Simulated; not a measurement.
# BSiH2 (quartet): PBE, r2SCAN, B97M-V, PBE0, B3LYP over a scan of the distance Si1–B2, cc-pVTZ

How well do these functionals follow the top wave-function level for BSiH2 (quartet) over a scan of the distance Si1–B2?

Computed with an electronic-structure code, Gaussian basis. Level: cc-pVTZ, all electrons in the functionals.

To be run: PBE, r2SCAN, B97M-V, PBE0, B3LYP, at 1.745 Å; 1.915 Å; 2.095 Å; 2.698 Å; 3.536 Å; 5.088 Å.

2 further runs of the same task are left out: 2 that didn't finish. Runs told in other sessions of the task aren't counted.

## Step 1: The geometry

The geometry derives from a PBE0/def2-TZVP stationary point (not a proven minimum). One bond is set to the value named and the two fragments are kept rigid.

4 atoms, charge 0, spin multiplicity 4.

Atoms are counted from 1 here; the program's logs count them from 0.

Bond lengths: Si1–B2 2.095 Å, Si1–H3 1.512 Å, B2–H4 1.193 Å. Angles: B2–Si1–H3 126.7°, Si1–B2–H4 134.2°.

No dispersion term is added; B97M-V holds VV10 nonlocal correlation. B3LYP takes the VWN-RPA correlation.

The geometry shown and the zero of energy belong to the point 2.095 Å. The yardstick, UCCSDT(Q), and other wave-function levels (R restricted, U unrestricted, valence and pair active spaces) come from earlier runs.

## Step 2: PBE, 1.745 Å

Contents of in.yaml:

```yaml
crystal:
  periodic: [false, false, false]
  atoms:
    - {symbol: Si, position_ang: [0.000000, -0.047405, 0.502643]}
    - {symbol: B, position_ang: [0.000000, -0.059663, -1.242314]}
    - {symbol: H, position_ang: [0.000000, 1.170727, 1.398197]}
    - {symbol: H, position_ang: [0.000000, 0.790116, -2.079116]}
basis:
  gaussian: {orbitals: cc-pVTZ}
magnetization: {spin_polarized: true, initial_magnetization: 3}
hamiltonian: {xc: {name: PBE}}
output: {orbitals: {seedname: orbitals}}
```

Started as:

```console
> dft run in.yaml --threads 2 --pin off --events-out ev --progress --plain --max-ram 24576MiB --backend cuda --devices 0, --max-vram 18GiB
```

Log, cut to the lines that bear on the results:

```text
Functional definition: PBE
  name "PBE"
  cite "Perdew, Burke & Ernzerhof, Phys. Rev. Lett. 77, 3865 (1996) doi:10.1103/PhysRevLett.77.3865"
  parent pbe
[...]
607 factors; their error is unknown
[...]
mean field -8576.24043747 eV, -315.1710228926 hartree, gradient 4.0e-5 eV, S^2 3.753893; 0 other end points of the search recorded, 0 dependent functions left out
reference -8576.24047068 eV, -315.1710241130 hartree; 12, 9 occupied and 80, 83 virtual orbitals, 607 factors
Total energy: -8576.24047068 eV, -315.1710241130 hartree
```

Run time: 4.8 s. Hardware: 1 × H100 (card shared with other runs) with 2 threads of AMD EPYC 7R13, shared host; peak host memory 0.76 GiB.

From the report: ⟨S²⟩ of the determinant 3.754 (pure quartet: 3.75).

## Step 3: PBE, 1.915 Å

Contents of in.yaml:

```yaml
crystal:
  periodic: [false, false, false]
  atoms:
    - {symbol: Si, position_ang: [0.000000, -0.047060, 0.551810]}
    - {symbol: B, position_ang: [0.000000, -0.060513, -1.363344]}
    - {symbol: H, position_ang: [0.000000, 1.171072, 1.447364]}
    - {symbol: H, position_ang: [0.000000, 0.789266, -2.200146]}
basis:
  gaussian: {orbitals: cc-pVTZ}
magnetization: {spin_polarized: true, initial_magnetization: 3}
hamiltonian: {xc: {name: PBE}}
output: {orbitals: {seedname: orbitals}}
```

The command is unchanged.

Log, cut to the lines that bear on the results:

```text
Functional definition: PBE
  name "PBE"
  cite "Perdew, Burke & Ernzerhof, Phys. Rev. Lett. 77, 3865 (1996) doi:10.1103/PhysRevLett.77.3865"
  parent pbe
[...]
607 factors; their error is unknown
[...]
mean field -8576.60032776 eV, -315.1842486168 hartree, gradient 1.6e-5 eV, S^2 3.753966; 0 other end points of the search recorded, 0 dependent functions left out
reference -8576.60036141 eV, -315.1842498535 hartree; 12, 9 occupied and 80, 83 virtual orbitals, 607 factors
Total energy: -8576.60036141 eV, -315.1842498535 hartree
```

Wall time 4.7 s (1 × H100 (card shared with other runs) with 2 threads of AMD EPYC 7R13, shared host); peak host memory 0.76 GiB.

From the report: ⟨S²⟩ of the determinant 3.754 (pure quartet: 3.75).

## Step 4: PBE, 2.095 Å

Contents of in.yaml:

```yaml
crystal:
  periodic: [false, false, false]
  atoms:
    - {symbol: Si, position_ang: [0.000000, -0.046695, 0.603750]}
    - {symbol: B, position_ang: [0.000000, -0.061411, -1.491198]}
    - {symbol: H, position_ang: [0.000000, 1.171437, 1.499304]}
    - {symbol: H, position_ang: [0.000000, 0.788368, -2.328000]}
basis:
  gaussian: {orbitals: cc-pVTZ}
magnetization: {spin_polarized: true, initial_magnetization: 3}
hamiltonian: {xc: {name: PBE}}
output: {orbitals: {seedname: orbitals}}
```

Launched as before.

Log, cut to the lines that bear on the results:

```text
Functional definition: PBE
  name "PBE"
  cite "Perdew, Burke & Ernzerhof, Phys. Rev. Lett. 77, 3865 (1996) doi:10.1103/PhysRevLett.77.3865"
  parent pbe
[...]
607 factors; their error is unknown
[...]
mean field -8576.43121325 eV, -315.1780337731 hartree, gradient 2.4e-5 eV, S^2 3.754110; 0 other end points of the search recorded, 0 dependent functions left out
reference -8576.43124747 eV, -315.1780350307 hartree; 12, 9 occupied and 80, 83 virtual orbitals, 607 factors
Total energy: -8576.43124747 eV, -315.1780350307 hartree
```

It took 2.9 s on 1 × H100 (card shared with other runs) with 2 threads of AMD EPYC 7R13, shared host; peak host memory 0.76 GiB.

From the report: ⟨S²⟩ of the determinant 3.754 (pure quartet: 3.75).

## Step 5: PBE, 2.698 Å

Contents of in.yaml:

```yaml
crystal:
  periodic: [false, false, false]
  atoms:
    - {symbol: Si, position_ang: [0.000000, -0.045471, 0.777943]}
    - {symbol: B, position_ang: [0.000000, -0.064423, -1.919991]}
    - {symbol: H, position_ang: [0.000000, 1.172661, 1.673497]}
    - {symbol: H, position_ang: [0.000000, 0.785356, -2.756793]}
basis:
  gaussian: {orbitals: cc-pVTZ}
magnetization: {spin_polarized: true, initial_magnetization: 3}
hamiltonian: {xc: {name: PBE}}
output: {orbitals: {seedname: orbitals}}
```

Launched as before.

Log, cut to the lines that bear on the results:

```text
Functional definition: PBE
  name "PBE"
  cite "Perdew, Burke & Ernzerhof, Phys. Rev. Lett. 77, 3865 (1996) doi:10.1103/PhysRevLett.77.3865"
  parent pbe
[...]
607 factors; their error is unknown
[...]
mean field -8574.84922861 eV, -315.1198969098 hartree, gradient 3.9e-5 eV, S^2 3.755605; 1 other end points of the search recorded, 0 dependent functions left out
reference -8574.84926488 eV, -315.1198982429 hartree; 12, 9 occupied and 80, 83 virtual orbitals, 607 factors
Total energy: -8574.84926488 eV, -315.1198982429 hartree
```

Wall time 2.2 s (1 × H100 (card shared with other runs) with 2 threads of AMD EPYC 7R13, shared host); peak host memory 0.75 GiB.

From the report: ⟨S²⟩ of the determinant 3.756 (pure quartet: 3.75).

From 2.095 Å: +1.582 eV.

## Step 6: PBE, 3.536 Å

Contents of in.yaml:

```yaml
crystal:
  periodic: [false, false, false]
  atoms:
    - {symbol: Si, position_ang: [0.000000, -0.043771, 1.020022]}
    - {symbol: B, position_ang: [0.000000, -0.068609, -2.515891]}
    - {symbol: H, position_ang: [0.000000, 1.174361, 1.915576]}
    - {symbol: H, position_ang: [0.000000, 0.781170, -3.352693]}
basis:
  gaussian: {orbitals: cc-pVTZ}
magnetization: {spin_polarized: true, initial_magnetization: 3}
hamiltonian: {xc: {name: PBE}}
output: {orbitals: {seedname: orbitals}}
```

Same command.

Log, cut to the lines that bear on the results:

```text
Functional definition: PBE
  name "PBE"
  cite "Perdew, Burke & Ernzerhof, Phys. Rev. Lett. 77, 3865 (1996) doi:10.1103/PhysRevLett.77.3865"
  parent pbe
[...]
607 factors; their error is unknown
[...]
mean field -8573.38882981 eV, -315.0662282440 hartree, gradient 1.9e-5 eV, S^2 3.760289; 11 other end points of the search recorded, 0 dependent functions left out
reference -8573.38886765 eV, -315.0662296343 hartree; 12, 9 occupied and 80, 83 virtual orbitals, 607 factors
Total energy: -8573.38886765 eV, -315.0662296343 hartree
```

It took 6.5 s on 1 × H100 (card shared with other runs) with 2 threads of AMD EPYC 7R13, shared host; peak host memory 0.76 GiB.

From the report: ⟨S²⟩ of the determinant 3.760 (pure quartet: 3.75).

From 2.095 Å: +3.042 eV.

## Step 7: PBE, 5.088 Å

Contents of in.yaml:

```yaml
crystal:
  periodic: [false, false, false]
  atoms:
    - {symbol: Si, position_ang: [0.000000, -0.499108, 2.529249]}
    - {symbol: B, position_ang: [0.000000, -0.534848, -2.558625]}
    - {symbol: H, position_ang: [0.000000, 0.719024, 3.424803]}
    - {symbol: H, position_ang: [0.000000, 0.314931, -3.395427]}
basis:
  gaussian: {orbitals: cc-pVTZ}
magnetization: {spin_polarized: true, initial_magnetization: 3}
hamiltonian: {xc: {name: PBE}}
output: {orbitals: {seedname: orbitals}}
```

Same command.

Log, cut to the lines that bear on the results:

```text
Functional definition: PBE
  name "PBE"
  cite "Perdew, Burke & Ernzerhof, Phys. Rev. Lett. 77, 3865 (1996) doi:10.1103/PhysRevLett.77.3865"
  parent pbe
[...]
607 factors; their error is unknown
[...]
mean field -8572.82102818 eV, -315.0453619188 hartree, gradient 4.0e-6 eV, S^2 3.756210; 8 other end points of the search recorded, 0 dependent functions left out
reference -8572.82107294 eV, -315.0453635638 hartree; 12, 9 occupied and 80, 83 virtual orbitals, 607 factors
Total energy: -8572.82107294 eV, -315.0453635638 hartree
```

It took 6 s on 1 × H100 (card shared with other runs) with 2 threads of AMD EPYC 7R13, shared host; peak host memory 0.77 GiB.

From the report: ⟨S²⟩ of the determinant 3.756 (pure quartet: 3.75).

From 2.095 Å: +3.610 eV.

## Step 8: r2SCAN, 1.745 Å

Contents of in.yaml:

```yaml
crystal:
  periodic: [false, false, false]
  atoms:
    - {symbol: Si, position_ang: [0.000000, -0.047405, 0.502643]}
    - {symbol: B, position_ang: [0.000000, -0.059663, -1.242314]}
    - {symbol: H, position_ang: [0.000000, 1.170727, 1.398197]}
    - {symbol: H, position_ang: [0.000000, 0.790116, -2.079116]}
basis:
  gaussian: {orbitals: cc-pVTZ}
magnetization: {spin_polarized: true, initial_magnetization: 3}
hamiltonian: {xc: {name: r2SCAN}}
```

Launched as before.

Log, cut to the lines that bear on the results:

```text
Functional definition: r2SCAN
  name "r2SCAN"
  cite "Furness, Kaplan, Ning, Perdew & Sun, J. Phys. Chem. Lett. 11, 8208 (2020) doi:10.1021/acs.jpclett.0c02405"
  cite "Furness, Kaplan, Ning, Perdew & Sun, J. Phys. Chem. Lett. 11, 9248 (2020) doi:10.1021/acs.jpclett.0c03077"
  parent r2scan
[...]
607 factors; their error is unknown
[...]
mean field -8580.47490154 eV, -315.3266365766 hartree, gradient 6.6e-5 eV, S^2 3.757922; 0 other end points of the search recorded, 0 dependent functions left out
reference -8580.47491381 eV, -315.3266370276 hartree; 12, 9 occupied and 80, 83 virtual orbitals, 607 factors
Total energy: -8580.47491381 eV, -315.3266370276 hartree
```

Wall time 3.1 s (1 × H100 (card shared with other runs) with 2 threads of AMD EPYC 7R13, shared host); peak host memory 0.78 GiB.

From the report: ⟨S²⟩ of the determinant 3.758 (pure quartet: 3.75).

## Step 9: r2SCAN, 1.915 Å

Contents of in.yaml:

```yaml
crystal:
  periodic: [false, false, false]
  atoms:
    - {symbol: Si, position_ang: [0.000000, -0.047060, 0.551810]}
    - {symbol: B, position_ang: [0.000000, -0.060513, -1.363344]}
    - {symbol: H, position_ang: [0.000000, 1.171072, 1.447364]}
    - {symbol: H, position_ang: [0.000000, 0.789266, -2.200146]}
basis:
  gaussian: {orbitals: cc-pVTZ}
magnetization: {spin_polarized: true, initial_magnetization: 3}
hamiltonian: {xc: {name: r2SCAN}}
output: {forces: true}
```

Same command.

Log:

```text
Functional definition: r2SCAN
  name "r2SCAN"
  cite "Furness, Kaplan, Ning, Perdew & Sun, J. Phys. Chem. Lett. 11, 8208 (2020) doi:10.1021/acs.jpclett.0c02405"
  cite "Furness, Kaplan, Ning, Perdew & Sun, J. Phys. Chem. Lett. 11, 9248 (2020) doi:10.1021/acs.jpclett.0c03077"
  parent r2scan
  parameter k0 = 0.174
  parameter k1 = 0.065
  parameter a1 = 4.9479
  exchange = r2scan_x(k0 = k0, k1 = k1, a1 = a1)
  correlation = r2scan_c
607 factors; their error is unknown
mean field evaluation 1: about -8578.3425 eV, gradient 1.7e1 eV
mean field evaluation 2: about -8574.3207 eV, gradient 2.6e1 eV
mean field evaluation 4: about -8580.8341 eV, gradient 1.3e0 eV
mean field evaluation 8: about -8580.8206 eV, gradient 3.9e-2 eV
mean field evaluation 16: about -8580.8206 eV, gradient 1.8e-5 eV
mean field -8580.82062790 eV, -315.3393417861 hartree, gradient 2.2e-5 eV, S^2 3.758272; 0 other end points of the search recorded, 0 dependent functions left out
the calculation of the forces begins
reference -8580.82064027 eV, -315.3393422407 hartree; 12, 9 occupied and 80, 83 virtual orbitals, 607 factors
Total energy: -8580.82064027 eV, -315.3393422407 hartree
Atom 0 at     0.000000    -0.047060     0.551810 Å, force    -0.000000    -0.021546     0.104304 eV/Å
Atom 1 at     0.000000    -0.060513    -1.363344 Å, force     0.000000    -0.039843    -0.185620 eV/Å
Atom 2 at     0.000000     1.171072     1.447364 Å, force     0.000000     0.048992     0.040746 eV/Å
Atom 3 at     0.000000     0.789266    -2.200146 Å, force    -0.000000     0.012397     0.040571 eV/Å
Dipole moment:     0.000000     0.058186     0.202996 e Å
```

Wall time 4.1 s (1 × H100 (card shared with other runs) with 2 threads of AMD EPYC 7R13, shared host); peak host memory 0.78 GiB.

From the report: ⟨S²⟩ of the determinant 3.758 (pure quartet: 3.75).

## Step 10: r2SCAN, 2.095 Å

Contents of in.yaml:

```yaml
crystal:
  periodic: [false, false, false]
  atoms:
    - {symbol: Si, position_ang: [0.000000, -0.046695, 0.603750]}
    - {symbol: B, position_ang: [0.000000, -0.061411, -1.491198]}
    - {symbol: H, position_ang: [0.000000, 1.171437, 1.499304]}
    - {symbol: H, position_ang: [0.000000, 0.788368, -2.328000]}
basis:
  gaussian: {orbitals: cc-pVTZ}
magnetization: {spin_polarized: true, initial_magnetization: 3}
hamiltonian: {xc: {name: r2SCAN}}
```

Same command.

Log, cut to the lines that bear on the results:

```text
Functional definition: r2SCAN
  name "r2SCAN"
  cite "Furness, Kaplan, Ning, Perdew & Sun, J. Phys. Chem. Lett. 11, 8208 (2020) doi:10.1021/acs.jpclett.0c02405"
  cite "Furness, Kaplan, Ning, Perdew & Sun, J. Phys. Chem. Lett. 11, 9248 (2020) doi:10.1021/acs.jpclett.0c03077"
  parent r2scan
[...]
607 factors; their error is unknown
[...]
mean field -8580.62997602 eV, -315.3323354589 hartree, gradient 3.9e-5 eV, S^2 3.758931; 0 other end points of the search recorded, 0 dependent functions left out
reference -8580.62998851 eV, -315.3323359178 hartree; 12, 9 occupied and 80, 83 virtual orbitals, 607 factors
Total energy: -8580.62998851 eV, -315.3323359178 hartree
```

It took 2.7 s on 1 × H100 (card shared with other runs) with 2 threads of AMD EPYC 7R13, shared host; peak host memory 0.78 GiB.

From the report: ⟨S²⟩ of the determinant 3.759 (pure quartet: 3.75).

## Step 11: r2SCAN, 2.698 Å

Contents of in.yaml:

```yaml
crystal:
  periodic: [false, false, false]
  atoms:
    - {symbol: Si, position_ang: [0.000000, -0.045471, 0.777943]}
    - {symbol: B, position_ang: [0.000000, -0.064423, -1.919991]}
    - {symbol: H, position_ang: [0.000000, 1.172661, 1.673497]}
    - {symbol: H, position_ang: [0.000000, 0.785356, -2.756793]}
basis:
  gaussian: {orbitals: cc-pVTZ}
magnetization: {spin_polarized: true, initial_magnetization: 3}
hamiltonian: {xc: {name: r2SCAN}}
output: {forces: true}
```

Launched as before.

Log:

```text
Functional definition: r2SCAN
  name "r2SCAN"
  cite "Furness, Kaplan, Ning, Perdew & Sun, J. Phys. Chem. Lett. 11, 8208 (2020) doi:10.1021/acs.jpclett.0c02405"
  cite "Furness, Kaplan, Ning, Perdew & Sun, J. Phys. Chem. Lett. 11, 9248 (2020) doi:10.1021/acs.jpclett.0c03077"
  parent r2scan
  parameter k0 = 0.174
  parameter k1 = 0.065
  parameter a1 = 4.9479
  exchange = r2scan_x(k0 = k0, k1 = k1, a1 = a1)
  correlation = r2scan_c
607 factors; their error is unknown
mean field evaluation 1: about -8576.2755 eV, gradient 1.6e1 eV
mean field evaluation 2: about -8568.1823 eV, gradient 2.9e1 eV
mean field evaluation 4: about -8578.9134 eV, gradient 2.5e0 eV
mean field evaluation 8: about -8578.9578 eV, gradient 1.9e-1 eV
mean field evaluation 16: about -8578.9580 eV, gradient 5.7e-4 eV
mean field evaluation 32: about -8577.5916 eV, gradient 4.1e0 eV
mean field -8578.95804301 eV, -315.2708930540 hartree, gradient 4.6e-5 eV, S^2 3.764441; 5 other end points of the search recorded, 0 dependent functions left out
the calculation of the forces begins
reference -8578.95805601 eV, -315.2708935319 hartree; 12, 9 occupied and 80, 83 virtual orbitals, 607 factors
Total energy: -8578.95805601 eV, -315.2708935319 hartree
Atom 0 at     0.000000    -0.045471     0.777943 Å, force     0.000000     0.087650    -2.726680 eV/Å
Atom 1 at     0.000000    -0.064423    -1.919991 Å, force    -0.000000    -0.392531     2.578803 eV/Å
Atom 2 at     0.000000     1.172661     1.673497 Å, force    -0.000000     0.020219    -0.007911 eV/Å
Atom 3 at     0.000000     0.785356    -2.756793 Å, force     0.000000     0.284662     0.155788 eV/Å
Dipole moment:    -0.000000     0.086103    -0.027791 e Å
```

Wall time 5.5 s (1 × H100 (card shared with other runs) with 2 threads of AMD EPYC 7R13, shared host); peak host memory 0.78 GiB.

From the report: ⟨S²⟩ of the determinant 3.764 (pure quartet: 3.75).

From 2.095 Å: +1.672 eV.

## Step 12: r2SCAN, 3.536 Å

Contents of in.yaml:

```yaml
crystal:
  periodic: [false, false, false]
  atoms:
    - {symbol: Si, position_ang: [0.000000, -0.043771, 1.020022]}
    - {symbol: B, position_ang: [0.000000, -0.068609, -2.515891]}
    - {symbol: H, position_ang: [0.000000, 1.174361, 1.915576]}
    - {symbol: H, position_ang: [0.000000, 0.781170, -3.352693]}
basis:
  gaussian: {orbitals: cc-pVTZ}
magnetization: {spin_polarized: true, initial_magnetization: 3}
hamiltonian: {xc: {name: r2SCAN}}
```

Same command.

Log, cut to the lines that bear on the results:

```text
Functional definition: r2SCAN
  name "r2SCAN"
  cite "Furness, Kaplan, Ning, Perdew & Sun, J. Phys. Chem. Lett. 11, 8208 (2020) doi:10.1021/acs.jpclett.0c02405"
  cite "Furness, Kaplan, Ning, Perdew & Sun, J. Phys. Chem. Lett. 11, 9248 (2020) doi:10.1021/acs.jpclett.0c03077"
  parent r2scan
[...]
607 factors; their error is unknown
[...]
mean field -8577.44123561 eV, -315.2151514101 hartree, gradient 9.9e-6 eV, S^2 3.798710; 14 other end points of the search recorded, 0 dependent functions left out
reference -8577.44124965 eV, -315.2151519263 hartree; 12, 9 occupied and 80, 83 virtual orbitals, 607 factors
Total energy: -8577.44124965 eV, -315.2151519263 hartree
```

It took 8.5 s on 1 × H100 (card shared with other runs) with 2 threads of AMD EPYC 7R13, shared host; peak host memory 0.79 GiB.

From the report: ⟨S²⟩ of the determinant 3.799 (pure quartet: 3.75).

From 2.095 Å: +3.189 eV.

## Step 13: r2SCAN, 5.088 Å

Contents of in.yaml:

```yaml
crystal:
  periodic: [false, false, false]
  atoms:
    - {symbol: Si, position_ang: [0.000000, -0.499108, 2.529249]}
    - {symbol: B, position_ang: [0.000000, -0.534848, -2.558625]}
    - {symbol: H, position_ang: [0.000000, 0.719024, 3.424803]}
    - {symbol: H, position_ang: [0.000000, 0.314931, -3.395427]}
basis:
  gaussian: {orbitals: cc-pVTZ}
magnetization: {spin_polarized: true, initial_magnetization: 3}
hamiltonian: {xc: {name: r2SCAN}}
```

Same command.

Log, cut to the lines that bear on the results:

```text
Functional definition: r2SCAN
  name "r2SCAN"
  cite "Furness, Kaplan, Ning, Perdew & Sun, J. Phys. Chem. Lett. 11, 8208 (2020) doi:10.1021/acs.jpclett.0c02405"
  cite "Furness, Kaplan, Ning, Perdew & Sun, J. Phys. Chem. Lett. 11, 9248 (2020) doi:10.1021/acs.jpclett.0c03077"
  parent r2scan
[...]
607 factors; their error is unknown
[...]
mean field -8577.05275741 eV, -315.2008750995 hartree, gradient 2.3e-6 eV, S^2 3.762980; 14 other end points of the search recorded, 0 dependent functions left out
reference -8577.05277365 eV, -315.2008756964 hartree; 12, 9 occupied and 80, 83 virtual orbitals, 607 factors
Total energy: -8577.05277365 eV, -315.2008756964 hartree
```

It took 8.5 s on 1 × H100 (card shared with other runs) with 2 threads of AMD EPYC 7R13, shared host; peak host memory 0.79 GiB.

From the report: ⟨S²⟩ of the determinant 3.763 (pure quartet: 3.75).

From 2.095 Å: +3.577 eV.

## Step 14: B97M-V, 1.745 Å

Contents of in.yaml:

```yaml
crystal:
  periodic: [false, false, false]
  atoms:
    - {symbol: Si, position_ang: [0.000000, -0.047405, 0.502643]}
    - {symbol: B, position_ang: [0.000000, -0.059663, -1.242314]}
    - {symbol: H, position_ang: [0.000000, 1.170727, 1.398197]}
    - {symbol: H, position_ang: [0.000000, 0.790116, -2.079116]}
basis:
  gaussian: {orbitals: cc-pVTZ}
magnetization: {spin_polarized: true, initial_magnetization: 3}
hamiltonian: {xc: {name: B97M-V}}
```

Same command.

Log, cut to the lines that bear on the results:

```text
Functional definition: B97M-V
  name "B97M-V"
  cite "Mardirossian & Head-Gordon, J. Chem. Phys. 142, 074111 (2015) doi:10.1063/1.4907719"
  cite "Becke, J. Chem. Phys. 107, 8554 (1997) doi:10.1063/1.475007"
  cite "Vydrov & Van Voorhis, J. Chem. Phys. 133, 244103 (2010) doi:10.1063/1.3521275"
  # Of w^i u^j: cxij and so on, Table III.
[...]
  gx(w, u) = cx00 + cx01*u + cx02*u^2 + (cx10 + cx11*u)*w
[...]
  gos(w, u) = cos00 + cos01*u + cos03*u^3 + cos10*w + cos32*w^3*u^2
[...]
      + integral(e_c_pw_mod_opposite_spin*gos(b97_w_opposite, b97_u_opposite)) + vv10(b, c)
607 factors; their error is unknown
[...]
mean field -8579.86954676 eV, -315.3043901989 hartree, gradient 4.8e-5 eV, S^2 3.755174; 0 other end points of the search recorded, 0 dependent functions left out
reference -8579.86959689 eV, -315.3043920412 hartree; 12, 9 occupied and 80, 83 virtual orbitals, 607 factors
Total energy: -8579.86959689 eV, -315.3043920412 hartree
```

It took 6 s on 1 × H100 (card shared with other runs) with 2 threads of AMD EPYC 7R13, shared host; peak host memory 0.82 GiB.

From the report: ⟨S²⟩ of the determinant 3.755 (pure quartet: 3.75).

[end of part 1 of 3]
